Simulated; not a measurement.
In DFT-r²SCAN+D4 with PAW potentials, MoS₂ in the hexagonal phase (P6_3/mmc; Mo on 2c, S on 4f) relaxes to a = 3.174 Å, c = 12.487 Å. Mo has 6 nearest neighbours from 2.40 Å (trigonal prismatic); S has 3 nearest neighbours from 2.40 Å (trigonal pyramidal). Against the elements it lies at -1.00 eV/atom, with no fitted shifts.

The Kohn–Sham gap is 1.06 eV (indirect). The valence maximum lies at Γ and the conduction minimum on the K–Γ line, 47 % of the way from K (6 equivalent valleys). HSE06 on the same cell gives 1.47 eV. Gap from r²SCAN+D4 with spin–orbit coupling: 1.05 eV. Electrons at the band edge weigh 0.58, 0.58, 0.83 mₑ (principal values). The hole mass is 0.71, 0.71, 0.86 mₑ (principal values).

The bulk modulus is 360 kbar. Bader charges are Mo +1.31, S -0.66 e.

Measured, for comparison: gap (eV) 1.23 [bulk 2H; room temperature; as given in Carlos M. O. Bastos, Rafael Besse, Juarez L. F. Da Silva et al., Physical Review Materials (2019), arXiv:1903.08112] against 1.06 (1.05 with spin–orbit coupling); HSE06 1.47; a (Å) 3.160 [room temperature; 300 K; as given in arXiv:1605.07067] against 3.174; c (Å) 12.294 [room temperature; 300 K; as given in arXiv:1605.07067] against 12.487. The calculation is for a static lattice.

The r²SCAN+D4 relaxation kept the symmetry of its start. The run is not spin-polarised. The references are the lowest solids computed at this level, not always the standard phases. Scalar-relativistic: spin–orbit coupling is off unless named, which matters more the heavier the elements.

Potentials: the later of the program's two PAW sets.
